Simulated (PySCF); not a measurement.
# C2H3Si (SMILES C#C[SiH2]): UB2PLYP/ccECP-aug-cc-pVDZ (core potential)

What is the vertical doublet–quartet gap of C2H3Si at UB2PLYP/ccECP-aug-cc-pVDZ (core potential)? The job is set up through a Python script.

The results are computed with PySCF 2.14.0.

### Step 1. The system as given

The species is C2H3Si (6 atoms), meant as a doublet with charge 0. As SMILES, `C#C[SiH2]`. Geometry: relaxed at PBE0-D4/def2-TZVP.

Bond lengths: C1–C2 1.210 Å, C2–Si3 1.803 Å, C1–H4 1.066 Å, Si3–H5 1.484 Å, Si3–H6 1.484 Å. Angles: C1–C2–Si3 174.9°, C2–C1–H4 179.3°, C2–Si3–H5 111.4°, C2–Si3–H6 111.4°, H5–Si3–H6 112.5°.

### Step 2. A single-point energy at UB2PLYP/ccECP-aug-cc-pVDZ (core potential)

The input, calc.py:

```python
from pyscf import gto, dft, mp

molecule = gto.M(
    atom='''
C      1.926954    -2.460990     1.011003
C      0.710537    -0.669908     0.275333
Si    -0.839983     2.148430    -0.849432
H      2.977075    -4.052329     1.661825
H     -2.149752     1.690549    -3.285856
H     -2.545272     3.223117     1.099443
''',
    spin=1,
    verbose=4,
    max_memory=1860,
    charge=0,
    ecp={'C': 'ccecp', 'Si': 'ccecp', 'H': 'ccecp'},
    unit='bohr',
    basis='ccecp-aug-cc-pvdz',
)

calc0 = dft.UKS(molecule)
calc0.xc = '0.53*HF + 0.47*B88, 0.73*LYP'
calc0.conv_tol = 1e-10
calc0.grids.level = 4
calc0.kernel()
if not calc0.converged:
    calc0 = calc0.newton().run(calc0.mo_coeff, calc0.mo_occ)

pt = mp.MP2(calc0).run()
etot = calc0.e_tot + 0.27 * pt.e_corr
print('PT2 part  %.8f' % (0.27 * pt.e_corr))
print('E = %.10f Eh' % etot)
```

Command:

```console
OMP_NUM_THREADS=1 python calc.py
```

What it wrote:

```text
PySCF version 2.14.0

[INPUT] num. atoms = 6
[INPUT] num. electrons = 15
[INPUT] charge = 0
[INPUT] spin (= nelec alpha-beta = 2S) = 1
[INPUT] symmetry False subgroup None
[INPUT] Mole.unit = bohr
[INPUT] Symbol           X                Y                Z      unit          X                Y                Z       unit  Magmom
[INPUT]  1 C      1.019700143291  -1.302299824302   0.534999747772 AA    1.926954000000  -2.460990000000   1.011003000000 Bohr   0.0
[INPUT]  2 C      0.375999987915  -0.354500047013   0.145699949014 AA    0.710537000000  -0.669908000000   0.275333000000 Bohr   0.0
[INPUT]  3 Si    -0.444499861160   1.136900195257  -0.449500056626 AA   -0.839983000000   2.148430000000  -0.849432000000 Bohr   0.0
[INPUT]  4 H      1.575400245200  -2.144400157950   0.879399918537 AA    2.977075000000  -4.052329000000   1.661825000000 Bohr   0.0
[INPUT]  5 H     -1.137599767530   0.894600004744  -1.738800113565 AA   -2.149752000000   1.690549000000  -3.285856000000 Bohr   0.0
[INPUT]  6 H     -1.346899937993   1.705600064529   0.581800180306 AA   -2.545272000000   3.223117000000   1.099443000000 Bohr   0.0

nuclear repulsion = 23.887949731731
number of shells = 39
number of NR pGTOs = 214
number of NR cGTOs = 93
basis = ccecp-aug-cc-pvdz
ecp = {'C': 'ccecp', 'Si': 'ccecp', 'H': 'ccecp'}

******** <class 'pyscf.dft.uks.UKS'> ********
method = UKS
initial guess = minao
damping factor = 0
level_shift factor = 0
DIIS = <class 'pyscf.scf.diis.CDIIS'>
diis_start_cycle = 1
diis_space = 8
diis_damp = 0
SCF conv_tol = 1e-10
SCF conv_tol_grad = None
SCF max_cycles = 50
direct_scf = True
direct_scf_tol = 1e-13
number electrons alpha = 8  beta = 7
XC library pyscf.dft.libxc version 7.0.0
    S. Lehtola, C. Steigemann, M. J.T. Oliveira, and M. A.L. Marques.,  SoftwareX 7, 1–5 (2018)
XC functionals = 0.53*HF + 0.47*B88, 0.73*LYP
    A. D. Becke.,  Phys. Rev. A 38, 3098 (1988)
    C. Lee, W. Yang, and R. G. Parr.,  Phys. Rev. B 37, 785 (1988)
    B. Miehlich, A. Savin, H. Stoll, and H. Preuss.,  Chem. Phys. Lett. 157, 200 (1989)
radial grids:
    Treutler-Ahlrichs [JCP 102, 346 (1995); DOI:10.1063/1.469408] (M4) radial grids

becke partition: Becke, JCP 88, 2547 (1988); DOI:10.1063/1.454033
pruning grids: <function nwchem_prune>
grids dens level: 4
symmetrized grids: False
atomic radii adjust function: <function treutler_atomic_radii_adjust>
small_rho_cutoff = 0
Set gradient conv threshold to 1e-05
tot grids = 133264
init E= -16.2180637435297
[... the frontier-level lines of each cycle are left out ...]


cycle= 1 E= -16.6538316020483  delta_E= -0.436  |g|= 0.27  |ddm|= 6.15
cycle= 2 E= -16.6780367920535  delta_E= -0.0242  |g|= 0.216  |ddm|= 2.23
cycle= 3 E= -16.709080034491  delta_E= -0.031  |g|= 0.0333  |ddm|= 0.847
cycle= 4 E= -16.7097303386362  delta_E= -0.00065  |g|= 0.0313  |ddm|= 0.202
cycle= 5 E= -16.7103792036714  delta_E= -0.000649  |g|= 0.00439  |ddm|= 0.148
cycle= 6 E= -16.710438205665  delta_E= -5.9e-05  |g|= 0.00189  |ddm|= 0.0426
cycle= 7 E= -16.7104522820935  delta_E= -1.41e-05  |g|= 0.00127  |ddm|= 0.0177
cycle= 8 E= -16.7104622870264  delta_E= -1e-05  |g|= 0.000804  |ddm|= 0.0181
cycle= 9 E= -16.7104681345366  delta_E= -5.85e-06  |g|= 0.000304  |ddm|= 0.022
cycle= 10 E= -16.7104687892743  delta_E= -6.55e-07  |g|= 0.000104  |ddm|= 0.00841
cycle= 11 E= -16.7104688329676  delta_E= -4.37e-08  |g|= 4.11e-05  |ddm|= 0.00188
cycle= 12 E= -16.7104688394972  delta_E= -6.53e-09  |g|= 2.43e-05  |ddm|= 0.000336
cycle= 13 E= -16.710468842432  delta_E= -2.93e-09  |g|= 1.14e-05  |ddm|= 0.00018
cycle= 14 E= -16.7104688429906  delta_E= -5.59e-10  |g|= 5.38e-06  |ddm|= 9.04e-05
cycle= 15 E= -16.7104688430841  delta_E= -9.35e-11  |g|= 1.78e-06  |ddm|= 4.21e-05
Extra cycle  E= -16.7104688430908  delta_E= -6.77e-12  |g|= 1.05e-06  |ddm|= 1.04e-05
converged SCF energy = -16.7104688430908  <S^2> = 0.76722626  2S+1 = 2.0171527

******** <class 'pyscf.mp.ump2.UMP2'> ********
nocc = (np.int64(8), np.int64(7)), nmo = (93, 93)
E(UMP2) = -17.1364898699104  E_corr = -0.426021026819581
E(SCS-UMP2) = -17.1361316962071  E_corr = -0.425662853116282
E_corr(same-spin) = -0.0987258220006327
E_corr(oppo-spin) = -0.327295204818948
PT2 part  -0.11502568
E = -16.8254945203 Eh
```

Wall time 26 s (1 thread of Arm Neoverse V1, shared host); peak memory 0.45 GiB.

### Step 3. The quartet, same level

The input, calc.py:

```python
from pyscf import gto, dft, mp

molecule = gto.M(
    atom='''
C        1.019700      -1.302300       0.535000
C        0.376000      -0.354500       0.145700
Si      -0.444500       1.136900      -0.449500
H        1.575400      -2.144400       0.879400
H       -1.137600       0.894600      -1.738800
H       -1.346900       1.705600       0.581800
''',
    ecp={'C': 'ccecp', 'Si': 'ccecp', 'H': 'ccecp'},
    max_memory=1860,
    basis='ccecp-aug-cc-pvdz',
    spin=3,
    verbose=3,
)

ks = dft.UKS(molecule)
ks.xc = '0.53*HF + 0.47*B88, 0.73*LYP'
ks.grids.level = 4
ks.conv_tol = 1e-10
ks.kernel()
if not ks.converged:
    ks = ks.newton().run(ks.mo_coeff, ks.mo_occ)

pt = mp.MP2(ks).run()
energy = ks.e_tot + 0.27 * pt.e_corr
print('PT2 part  %.8f' % (0.27 * pt.e_corr))
print('E(%s) = %.9f' % ('B2PLYP', energy))
```

Command:

```console
OMP_NUM_THREADS=1 python calc.py
```

What it wrote:

```text
WARN: HOMO -0.0530445581704131 >= LUMO -0.365118234597788

WARN: HOMO -0.0697723056845162 >= LUMO -0.080646465874172

WARN: HOMO -0.142965342093528 >= LUMO -0.163330926969801

converged SCF energy = -16.5332898472596  <S^2> = 3.7715569  2S+1 = 4.010764
E(UMP2) = -16.8909844305087  E_corr = -0.357694583249085
E(SCS-UMP2) = -16.8921437879859  E_corr = -0.358853940726227
PT2 part  -0.09657754
E(B2PLYP) = -16.629867385
```

Wall time 32 s (1 thread of Arm Neoverse V1, shared host); peak memory 0.45 GiB.

### Step 4. What came out

At UB2PLYP/ccECP-aug-cc-pVDZ (core potential):

```
                                                         quantity         value
                                            doublet: total energy  -16.82549 Eh
                                doublet: dipole moment (SCF part)        0.46 D
doublet: HOMO energy (SCF part's orbitals) (highest over α and β)      -7.09 eV
 doublet: LUMO energy (SCF part's orbitals) (lowest over α and β)      -1.38 eV
                                                    doublet: ⟨S²⟩         0.767
                                            quartet: total energy  -16.62987 Eh
                                quartet: dipole moment (SCF part)        0.78 D
quartet: HOMO energy (SCF part's orbitals) (highest over α and β)      -4.40 eV
 quartet: LUMO energy (SCF part's orbitals) (lowest over α and β)      -3.16 eV
                                                    quartet: ⟨S²⟩         3.772
                 vertical energy of the quartet above the doublet      5.323 eV
```

**Reading.** At this shape the quartet lies 5.32 eV (123 kcal/mol) above the doublet. Mulliken charges (quartet) run from -1.50 on H4 to +1.74 on C1; in a basis this large or diffuse they mean little.
